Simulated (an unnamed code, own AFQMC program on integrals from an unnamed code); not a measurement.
# AlP (triplet): quantum Monte Carlo beside coupled cluster at distance Al1–P2 = 3.614 Å, 6-31G

How near does AFQMC come to the top of the ladder for AlP (triplet)?

The runs use the unnamed code, Gaussian basis, and an in-house AFQMC program on its integrals; all values are calculated; 6-31G, frozen cores.

The runs, in order: Full CI; PBE (unrestricted); r2SCAN (unrestricted); PBE0 (unrestricted); B3LYP (unrestricted); wB97M-V (unrestricted); B2PLYP (unrestricted); CCSD(T) on UHF; Full CI; Full CI (quintet); CCSDT(Q) on UHF; CCSDTQ on UHF; Phaseless AFQMC, CISD trial on UHF; Phaseless AFQMC, single-determinant trial on UHF; Phaseless AFQMC, first-order trial on UHF.

2 further runs of the same task are left out: 2 that didn't finish.

### 1 The geometry

The geometry derives from a PBE0/def2-TZVP stationary point (not a proven minimum). One bond is set to the value named and the two fragments are kept rigid.

2 atoms, charge 0, spin multiplicity 3.

Atoms are counted from 1 here; the program's logs count them from 0.

No contacts short enough for the rule that draws bonds.

### 2 Full CI

in.yaml

```yaml
crystal:
  periodic: [false, false, false]
  atoms:
    - {symbol: Al, position_ang: [0.000000, 0.000000, 0.000000]}
    - {symbol: P, position_ang: [0.000000, 0.000000, 3.614000]}
basis:
  gaussian: {orbitals: 6-31G}
magnetization: {spin_polarized: false, initial_magnetization: 2}
correlation: {method: fci, electrons: outside_noble_gas}
```

Command:

```sh
> dft run in.yaml --threads 1 --pin off --events-out ev --progress --plain --max-ram 1382MiB
```

Standard output:

```text
Functional definition: HF
  name "HF"
  cite "Fock, Z. Phys. 61, 126 (1930) doi:10.1007/BF01340294"
  parent pbe
  exchange = exact_x
  correlation = 0
491 factors; integrals over basis functions are off by at most 4.9e-8 eV
mean field evaluation 1: about -15850.0555 eV, gradient 9.1e0 eV
mean field evaluation 2: about -15850.0561 eV, gradient 9.1e0 eV
mean field evaluation 4: about -15850.5842 eV, gradient 5.8e0 eV
mean field evaluation 8: about -15851.0669 eV, gradient 3.3e-1 eV
mean field evaluation 16: about -15846.2770 eV, gradient 1.8e1 eV
mean field evaluation 32: about -15849.7106 eV, gradient 6.3e0 eV
mean field evaluation 64: about -15849.2937 eV, gradient 4.6e-4 eV
mean field evaluation 96: about -15850.1443 eV, gradient 4.4e-6 eV
mean field -15851.06775007 eV, -582.5159955753 hartree, gradient 9.5e-6 eV, S^2 2.000000; 11 other end points of the search recorded, 0 dependent functions left out
determinant -15851.06775007 eV, -582.5159955753 hartree, with singles and doubles -15853.46308146 eV, -582.6040223805 hartree
determinant -15850.14431204 eV, -582.4820598538 hartree, with singles and doubles -15852.50790853 eV, -582.5689204228 hartree
determinant -15849.29369832 eV, -582.4508003761 hartree, with singles and doubles -15851.04811317 eV, -582.5152739325 hartree
unrestricted determinant -15851.89692020 eV, -582.5464670158 hartree, S^2 2.7634
10 core orbitals not correlated: weight in the atoms' cores, before any rotation towards them, 1.000 or more for the frozen orbitals, at most 0.000 for the correlated occupied ones
reference -15851.06775007 eV, -582.5159955753 hartree; 5, 3 occupied and 11, 13 virtual orbitals, 491 factors
state -15853.54606657 eV, -582.6070720268 hartree
Total energy: -15853.54606657 eV, -582.6070720268 hartree
```

It took 9.5 s on 1 thread of Arm Neoverse V1, shared host.

From the report: 827,648 determinants, symmetry A2.

### 3 PBE (unrestricted)

in.yaml

```yaml
crystal:
  periodic: [false, false, false]
  atoms:
    - {symbol: Al, position_ang: [0.000000, 0.000000, 0.000000]}
    - {symbol: P, position_ang: [0.000000, 0.000000, 3.614000]}
basis:
  gaussian: {orbitals: 6-31G}
magnetization: {spin_polarized: true, initial_magnetization: 2}
hamiltonian: {xc: {name: PBE}}
output: {orbitals: {seedname: orbitals}}
```

Same command.

Standard output, shortened:

```text
Functional definition: PBE
  name "PBE"
  cite "Perdew, Burke & Ernzerhof, Phys. Rev. Lett. 77, 3865 (1996) doi:10.1103/PhysRevLett.77.3865"
  parent pbe
[...]
278 factors; integrals over basis functions are off by at most 1.3e-4 eV
[...]
mean field -15872.86779613 eV, -583.3171324917 hartree, gradient 1.1e-5 eV, S^2 2.142234; 13 other end points of the search recorded, 0 dependent functions left out
reference -15872.86782807 eV, -583.3171336652 hartree; 15, 13 occupied and 11, 13 virtual orbitals, 278 factors
Total energy: -15872.86782807 eV, -583.3171336652 hartree
```

Run time: 3.1 s. Hardware: 1 thread of Arm Neoverse V1, shared host.

From the report: ⟨S²⟩ of the determinant 2.142 (pure triplet: 2.00).

### 4 r2SCAN (unrestricted)

in.yaml: that of step 3 with these lines changed.

```diff
@@ -8,3 +8,2 @@
 magnetization: {spin_polarized: true, initial_magnetization: 2}
-hamiltonian: {xc: {name: PBE}}
-output: {orbitals: {seedname: orbitals}}
+hamiltonian: {xc: {name: r2SCAN}}
```

Same command.

Standard output, shortened:

```text
Functional definition: r2SCAN
  name "r2SCAN"
  cite "Furness, Kaplan, Ning, Perdew & Sun, J. Phys. Chem. Lett. 11, 8208 (2020) doi:10.1021/acs.jpclett.0c02405"
  cite "Furness, Kaplan, Ning, Perdew & Sun, J. Phys. Chem. Lett. 11, 9248 (2020) doi:10.1021/acs.jpclett.0c03077"
  parent r2scan
[...]
278 factors; integrals over basis functions are off by at most 1.3e-4 eV
[...]
mean field -15879.27106761 eV, -583.5524483783 hartree, gradient 9.6e-6 eV, S^2 2.285626; 7 other end points of the search recorded, 0 dependent functions left out
reference -15879.27108097 eV, -583.5524488690 hartree; 15, 13 occupied and 11, 13 virtual orbitals, 278 factors
Total energy: -15879.27108097 eV, -583.5524488690 hartree
```

Run time: 4.1 s. Hardware: 1 thread of Arm Neoverse V1, shared host.

From the report: ⟨S²⟩ of the determinant 2.286 (pure triplet: 2.00).

### 5 PBE0 (unrestricted)

in.yaml: that of step 4 with these lines changed.

```diff
@@ -8,2 +8,3 @@
 magnetization: {spin_polarized: true, initial_magnetization: 2}
-hamiltonian: {xc: {name: r2SCAN}}
+hamiltonian: {xc: {name: PBE0}}
+output: {orbitals: {seedname: orbitals}}
```

Same command.

Standard output, shortened:

```text
Functional definition: PBE0
  name "PBE0"
  cite "Adamo & Barone, J. Chem. Phys. 110, 6158 (1999) doi:10.1063/1.478522"
  cite "Perdew, Burke & Ernzerhof, Phys. Rev. Lett. 77, 3865 (1996) doi:10.1103/PhysRevLett.77.3865"
  parent pbe
[...]
278 factors; integrals over basis functions are off by at most 1.3e-4 eV
[...]
mean field -15874.20682512 eV, -583.3663408993 hartree, gradient 5.7e-6 eV, S^2 2.319695; 3 other end points of the search recorded, 0 dependent functions left out
reference -15874.20684958 eV, -583.3663417983 hartree; 15, 13 occupied and 11, 13 virtual orbitals, 278 factors
Total energy: -15874.20684958 eV, -583.3663417983 hartree
```

It took 0.9 s on 1 thread of Arm Neoverse V1, shared host.

From the report: ⟨S²⟩ of the determinant 2.320 (pure triplet: 2.00).

### 6 B3LYP (unrestricted)

in.yaml: that of step 5 with these lines changed.

```diff
@@ -8,3 +8,2 @@
 magnetization: {spin_polarized: true, initial_magnetization: 2}
-hamiltonian: {xc: {name: PBE0}}
-output: {orbitals: {seedname: orbitals}}
+hamiltonian: {xc: {name: B3LYP}}
```

Same command.

Standard output, shortened:

```text
Functional definition: B3LYP
  name "B3LYP"
  cite "Stephens, Devlin, Chabalowski & Frisch, J. Phys. Chem. 98, 11623 (1994) doi:10.1021/j100096a001"
  cite "Becke, Phys. Rev. A 38, 3098 (1988) doi:10.1103/PhysRevA.38.3098"
  cite "Lee, Yang & Parr, Phys. Rev. B 37, 785 (1988) doi:10.1103/PhysRevB.37.785"
  cite "Vosko, Wilk & Nusair, Can. J. Phys. 58, 1200 (1980) doi:10.1139/p80-159"
[...]
278 factors; integrals over basis functions are off by at most 1.3e-4 eV
[...]
mean field -15881.94468172 eV, -583.6507018846 hartree, gradient 1.1e-5 eV, S^2 2.219207; 8 other end points of the search recorded, 0 dependent functions left out
reference -15881.94488649 eV, -583.6507094097 hartree; 15, 13 occupied and 11, 13 virtual orbitals, 278 factors
Total energy: -15881.94488649 eV, -583.6507094097 hartree
```

Wall time 1.7 s (1 thread of Arm Neoverse V1, shared host).

From the report: ⟨S²⟩ of the determinant 2.219 (pure triplet: 2.00).

### 7 wB97M-V (unrestricted)

in.yaml: that of step 6 with these lines changed.

```diff
@@ -8,2 +8,3 @@
 magnetization: {spin_polarized: true, initial_magnetization: 2}
-hamiltonian: {xc: {name: B3LYP}}
+hamiltonian: {xc: {name: wB97M-V}}
+output: {orbitals: {seedname: orbitals}}
```

The command is unchanged.

Standard output, shortened:

```text
Functional definition: wB97M-V
  name "wB97M-V"
  cite "Mardirossian & Head-Gordon, J. Chem. Phys. 144, 214110 (2016) doi:10.1063/1.4952647"
  cite "Becke, J. Chem. Phys. 107, 8554 (1997) doi:10.1063/1.475007"
  cite "Vydrov & Van Voorhis, J. Chem. Phys. 133, 244103 (2010) doi:10.1063/1.3521275"
  # Of w^i u^j: cxij and so on, Table III.
[...]
  gx(w, u) = 1 - cx + cx01*u + cx10*w
  gss(w, u) = css00 + css04*u^4 + css10*w + css20*w^2 + css43*w^4*u^3
  gos(w, u) = cos00 + cos10*w + (cos20 + cos21*u)*w^2 + (cos60 + cos61*u)*w^6
[...]
      + integral(e_c_pw_mod_opposite_spin*gos(b97_w_opposite, b97_u_opposite)) + vv10(b, c)
278 factors; integrals over basis functions are off by at most 1.3e-4 eV
123 factors; integrals over basis functions are off by at most 5.0e-6 eV
[...]
mean field -15879.82583679 eV, -583.5728357693 hartree, gradient 1.6e-5 eV, S^2 2.315485; 5 other end points of the search recorded, 0 dependent functions left out
reference -15879.82587109 eV, -583.5728370300 hartree; 15, 13 occupied and 11, 13 virtual orbitals, 278 factors
Total energy: -15879.82587109 eV, -583.5728370300 hartree
```

Wall time 6.5 s (1 thread of Arm Neoverse V1, shared host).

From the report: ⟨S²⟩ of the determinant 2.315 (pure triplet: 2.00).

### 8 B2PLYP (unrestricted)

in.yaml: that of step 7 with these lines changed.

```diff
@@ -8,3 +8,3 @@
 magnetization: {spin_polarized: true, initial_magnetization: 2}
-hamiltonian: {xc: {name: wB97M-V}}
-output: {orbitals: {seedname: orbitals}}
+hamiltonian: {xc: {name: B2PLYP}}
+correlation: {electrons: outside_noble_gas}
```

Launched as before.

Standard output, shortened:

```text
Functional definition: B2PLYP
  name "B2PLYP"
  cite "Grimme, J. Chem. Phys. 124, 034108 (2006) doi:10.1063/1.2148954"
  cite "Becke, Phys. Rev. A 38, 3098 (1988) doi:10.1103/PhysRevA.38.3098"
  cite "Lee, Yang & Parr, Phys. Rev. B 37, 785 (1988) doi:10.1103/PhysRevB.37.785"
[...]
278 factors; integrals over basis functions are off by at most 1.3e-4 eV
[...]
mean field -15873.09151316 eV, -583.3253539409 hartree, gradient 8.9e-6 eV, S^2 2.498133; 4 other end points of the search recorded, 0 dependent functions left out
10 core orbitals not correlated: weight in the atoms' cores, before any rotation towards them, 1.000 or more for the frozen orbitals, at most 0.000 for the correlated occupied ones
reference -15873.09164372 eV, -583.3253587389 hartree; 5, 3 occupied and 11, 13 virtual orbitals, 278 factors
second order -1.42005872 eV of doubles, -0.00000000 eV of singles
Total energy: -15873.47505958 eV, -583.3394490117 hartree
```

It took 2 s on 1 thread of Arm Neoverse V1, shared host.

From the report: ⟨S²⟩ of the determinant 2.498 (pure triplet: 2.00).

### 9 CCSD(T) on UHF

in.yaml: that of step 8 with these lines changed.

```diff
@@ -8,3 +8,2 @@
 magnetization: {spin_polarized: true, initial_magnetization: 2}
-hamiltonian: {xc: {name: B2PLYP}}
-correlation: {electrons: outside_noble_gas}
+correlation: {method: ccsd_t, electrons: outside_noble_gas, hamiltonian_folder: ham}
```

Launched as before.

Standard output, shortened:

```text
Functional definition: HF
  name "HF"
  cite "Fock, Z. Phys. 61, 126 (1930) doi:10.1007/BF01340294"
  parent pbe
[...]
278 factors; integrals over basis functions are off by at most 1.3e-4 eV
[...]
mean field -15851.89689273 eV, -582.5464660062 hartree, gradient 6.9e-6 eV, S^2 2.763367; 15 other end points of the search recorded, 0 dependent functions left out
determinant -15851.89689273 eV, -582.5464660062 hartree, with singles and doubles -15853.44248883 eV, -582.6032656152 hartree
determinant -15851.77871747 eV, -582.5421231454 hartree, with singles and doubles -15853.08265990 eV, -582.5900421459 hartree
determinant -15850.96966802 eV, -582.5123911266 hartree, with singles and doubles -15853.38057663 eV, -582.6009903838 hartree
determinant -15850.56638559 eV, -582.4975707705 hartree, with singles and doubles -15852.53621181 eV, -582.5699605491 hartree
[...]
determinant -15851.77871747 eV, -582.5421231454 hartree, with singles and doubles -15853.08980108 eV, -582.5903045793 hartree
determinant -15850.96966802 eV, -582.5123911266 hartree, with singles and doubles -15853.43922169 eV, -582.6031455500 hartree
determinant -15850.96898809 eV, -582.5123661396 hartree, with singles and doubles -15853.40263236 eV, -582.6018009170 hartree
determinant -15850.96898809 eV, -582.5123661396 hartree, with singles and doubles -15853.44386085 eV, -582.6033160361 hartree
10 core orbitals not correlated: weight in the atoms' cores, before any rotation towards them, 1.000 or more for the frozen orbitals, at most 0.000 for the correlated occupied ones
reference -15851.89689273 eV, -582.5464660062 hartree; 5, 3 occupied and 11, 13 virtual orbitals, 278 factors
second order -0.90494531 eV of doubles, -0.00000000 eV of singles
cycle   1  -1.59031788 eV  change   -1.2e-6 eV  update   2.2e-6
perturbative correction -0.03393199 eV, -0.0012469777 hartree
Total energy: -15853.52114260 eV, -582.6061560880 hartree
```

Run time: 2.2 s. Hardware: 1 thread of Arm Neoverse V1, shared host.

From the report: ⟨S²⟩ of the determinant 2.763 (pure triplet: 2.00); correlation -1.6242 eV; T1 0.070; largest double amplitude 0.21. The determinant is far from a pure spin state, so its energy mixes those of several spin states (harmless only where they are near-degenerate, as at dissociation).

This run also writes the integrals to the folder ham.

### 10 Full CI

in.yaml

```yaml
hamiltonian:
  integrals:
    folder: ../ham
correlation: {method: fci}
```

Same command.

Standard output:

```text
Functional definition: HF
  name "HF"
  cite "Fock, Z. Phys. 61, 126 (1930) doi:10.1007/BF01340294"
  parent pbe
  exchange = exact_x
  correlation = 0
reference -15851.89689273 eV, -582.5464660062 hartree; 5, 3 occupied and 11, 13 virtual orbitals, 278 factors
state -15853.54601191 eV, -582.6070700182 hartree
Total energy: -15853.54601191 eV, -582.6070700182 hartree
```

Run time: 31 s. Hardware: 1 thread of Arm Neoverse V1, shared host.

From the report: 612,960 determinants.

### 11 Full CI (quintet)

in.yaml

```yaml
crystal:
  periodic: [false, false, false]
  atoms:
    - {symbol: Al, position_ang: [0.000000, 0.000000, 0.000000]}
    - {symbol: P, position_ang: [0.000000, 0.000000, 3.614000]}
basis:
  gaussian: {orbitals: 6-31G}
magnetization: {spin_polarized: false, initial_magnetization: 4}
correlation: {method: fci, electrons: outside_noble_gas}
```

Launched as before.

Standard output, shortened:

```text
Functional definition: HF
  name "HF"
  cite "Fock, Z. Phys. 61, 126 (1930) doi:10.1007/BF01340294"
  parent pbe
[...]
492 factors; integrals over basis functions are off by at most 4.7e-8 eV
[...]
mean field -15851.74912995 eV, -582.5410358243 hartree, gradient 6.5e-6 eV, S^2 6.000000; 9 other end points of the search recorded, 0 dependent functions left out
[...]
determinant -15851.74912995 eV, -582.5410358243 hartree, with singles and doubles -15853.02675839 eV, -582.5879878035 hartree
determinant -15851.36273613 eV, -582.5268361132 hartree, with singles and doubles -15852.65581943 eV, -582.5743560481 hartree
determinant -15851.74912995 eV, -582.5410358243 hartree, with singles and doubles -15853.02735999 eV, -582.5880099117 hartree
determinant -15851.36273613 eV, -582.5268361132 hartree, with singles and doubles -15852.65607012 eV, -582.5743652607 hartree
10 core orbitals not correlated: weight in the atoms' cores, before any rotation towards them, 1.000 or more for the frozen orbitals, at most 0.000 for the correlated occupied ones
reference -15851.74912995 eV, -582.5410358243 hartree; 6, 2 occupied and 10, 14 virtual orbitals, 492 factors
state -15853.03979507 eV, -582.5884668924 hartree
Total energy: -15853.03979507 eV, -582.5884668924 hartree
```

Wall time 4.8 s (1 thread of Arm Neoverse V1, shared host).

From the report: 240,128 determinants, symmetry B2.

### 12 CCSDT(Q) on UHF

in.yaml

```yaml
crystal:
  periodic: [false, false, false]
  atoms:
    - {symbol: Al, position_ang: [0.000000, 0.000000, 0.000000]}
    - {symbol: P, position_ang: [0.000000, 0.000000, 3.614000]}
basis:
  gaussian: {orbitals: 6-31G}
magnetization: {spin_polarized: true, initial_magnetization: 2}
correlation: {method: ccsdt_q, electrons: outside_noble_gas}
```

The command is unchanged.

Standard output, shortened:

```text
Functional definition: HF
  name "HF"
  cite "Fock, Z. Phys. 61, 126 (1930) doi:10.1007/BF01340294"
  parent pbe
[...]
491 factors; integrals over basis functions are off by at most 4.9e-8 eV
[...]
mean field -15851.89692020 eV, -582.5464670158 hartree, gradient 7.1e-6 eV, S^2 2.763372; 15 other end points of the search recorded, 0 dependent functions left out
determinant -15851.89692020 eV, -582.5464670158 hartree, with singles and doubles -15853.44249632 eV, -582.6032658905 hartree
determinant -15851.77874154 eV, -582.5421240302 hartree, with singles and doubles -15853.08268031 eV, -582.5900428960 hartree
determinant -15850.96970354 eV, -582.5123924319 hartree, with singles and doubles -15853.38056703 eV, -582.6009900311 hartree
determinant -15850.56644808 eV, -582.4975730671 hartree, with singles and doubles -15852.53626042 eV, -582.5699623353 hartree
[...]
determinant -15850.96970354 eV, -582.5123924319 hartree, with singles and doubles -15853.43922174 eV, -582.6031455521 hartree
determinant -15850.96901820 eV, -582.5123672462 hartree, with singles and doubles -15853.40267294 eV, -582.6018024083 hartree
determinant -15850.96901820 eV, -582.5123672462 hartree, with singles and doubles -15853.44387222 eV, -582.6033164537 hartree
10 core orbitals not correlated: weight in the atoms' cores, before any rotation towards them, 1.000 or more for the frozen orbitals, at most 0.000 for the correlated occupied ones
reference -15851.89692020 eV, -582.5464670158 hartree; 5, 3 occupied and 11, 13 virtual orbitals, 491 factors
second order -0.90496143 eV of doubles, -0.00000000 eV of singles
cycle   1  -1.21305362 eV  change   -3.1e-1 eV  update   7.3e-2
[...]
cycle  30  -1.64643246 eV  change   -3.3e-7 eV  update   2.3e-7
perturbative correction -0.00250564 eV, -0.0000920807 hartree
Total energy: -15853.54585831 eV, -582.6070643735 hartree
```

Run time: 5.5 s. Hardware: 1 thread of Arm Neoverse V1, shared host.

From the report: ⟨S²⟩ of the determinant 2.763 (pure triplet: 2.00); correlation -1.6489 eV; T1 0.081; largest double amplitude 0.25. The determinant is far from a pure spin state, so its energy mixes those of several spin states (harmless only where they are near-degenerate, as at dissociation).

### 13 CCSDTQ on UHF

in.yaml: that of step 12 with these lines changed.

```diff
@@ -8,2 +8,2 @@
 magnetization: {spin_polarized: true, initial_magnetization: 2}
-correlation: {method: ccsdt_q, electrons: outside_noble_gas}
+correlation: {method: ccsdtq, electrons: outside_noble_gas}
```

Launched as before.

Standard output, shortened:

```text
Functional definition: HF
  name "HF"
  cite "Fock, Z. Phys. 61, 126 (1930) doi:10.1007/BF01340294"
  parent pbe
[...]
491 factors; integrals over basis functions are off by at most 4.9e-8 eV
[...]
mean field -15851.89692020 eV, -582.5464670158 hartree, gradient 7.1e-6 eV, S^2 2.763372; 15 other end points of the search recorded, 0 dependent functions left out
determinant -15851.89692020 eV, -582.5464670158 hartree, with singles and doubles -15853.44249632 eV, -582.6032658905 hartree
determinant -15851.77874154 eV, -582.5421240302 hartree, with singles and doubles -15853.08268031 eV, -582.5900428960 hartree
determinant -15850.96970354 eV, -582.5123924319 hartree, with singles and doubles -15853.38056703 eV, -582.6009900311 hartree
determinant -15850.56644808 eV, -582.4975730671 hartree, with singles and doubles -15852.53626042 eV, -582.5699623353 hartree
[...]
determinant -15851.77874154 eV, -582.5421240302 hartree, with singles and doubles -15853.08981641 eV, -582.5903051428 hartree
determinant -15850.96970354 eV, -582.5123924319 hartree, with singles and doubles -15853.43922174 eV, -582.6031455521 hartree
determinant -15850.96901820 eV, -582.5123672462 hartree, with singles and doubles -15853.40267294 eV, -582.6018024083 hartree
determinant -15850.96901820 eV, -582.5123672462 hartree, with singles and doubles -15853.44387222 eV, -582.6033164537 hartree
10 core orbitals not correlated: weight in the atoms' cores, before any rotation towards them, 1.000 or more for the frozen orbitals, at most 0.000 for the correlated occupied ones
reference -15851.89692020 eV, -582.5464670158 hartree; 5, 3 occupied and 11, 13 virtual orbitals, 491 factors
second order -0.90496143 eV of doubles, -0.00000000 eV of singles
cycle   1  -1.21305362 eV  change   -3.1e-1 eV  update   7.3e-2
[...]
cycle  36  -1.64906440 eV  change   -4.3e-8 eV  update   6.6e-7
Total energy: -15853.54598460 eV, -582.6070690146 hartree
```

Wall time 30 s (1 thread of Arm Neoverse V1, shared host).

From the report: ⟨S²⟩ of the determinant 2.763 (pure triplet: 2.00); correlation -1.6491 eV; T1 0.081; largest double amplitude 0.25. The determinant is far from a pure spin state, so its energy mixes those of several spin states (harmless only where they are near-degenerate, as at dissociation).

(Continued in part 2 of 2.)
